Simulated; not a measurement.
Chalcopyrite AgAlS2 was calculated with PBEsol (PAW).

Numerical settings: plane-wave cutoff 520 eV, 8×8×8 k mesh, Fermi–Dirac smearing 0.01 eV, no spin polarisation, scalar-relativistic PAW data made under PBE.

Cell (relaxed at this level):

```cif
data_Ag4Al4S8
_chemical_formula_sum 'Al4 Ag4 S8'
_space_group_name_H-M_alt 'I-42d'
_space_group_IT_number 122
_space_group_name_Hall 'I -4 2bw'
_cell_length_a 5.62754
_cell_length_b 5.62754
_cell_length_c 10.44911
_cell_angle_alpha 90.000
_cell_angle_beta 90.000
_cell_angle_gamma 90.000
loop_
_atom_site_label
_atom_site_type_symbol
_atom_site_symmetry_multiplicity
_atom_site_Wyckoff_symbol
_atom_site_fract_x
_atom_site_fract_y
_atom_site_fract_z
_atom_site_occupancy
Al1 Al 4 b 0.00000 0.00000 0.50000 1
Ag1 Ag 4 a 0.00000 0.00000 0.00000 1
S1 S 8 d 0.28719 0.25000 0.12500 1
```
(The calculation used a cell of 8 atoms; values per cell refer to that cell.)

**Question.** Predict the bulk modulus B0, band gap and pressure derivative B′ of the bulk modulus.

**Answer.** 
bulk modulus B0: 74.4 GPa
band gap: 1.82 eV
pressure derivative B′ of the bulk modulus: 4.7

Measured, for comparison: band gap 3.6 eV (temperature not stated, not corrected to a static lattice, direct or pseudo-direct at Γ; as tabulated in Ghosh et al. (2024), arXiv:2401.16805).

Note: the bulk modulus comes from volumes at which shape and atoms were relaxed.

Spin–orbit coupling is not included.

Static lattice: no zero-point or thermal effects.
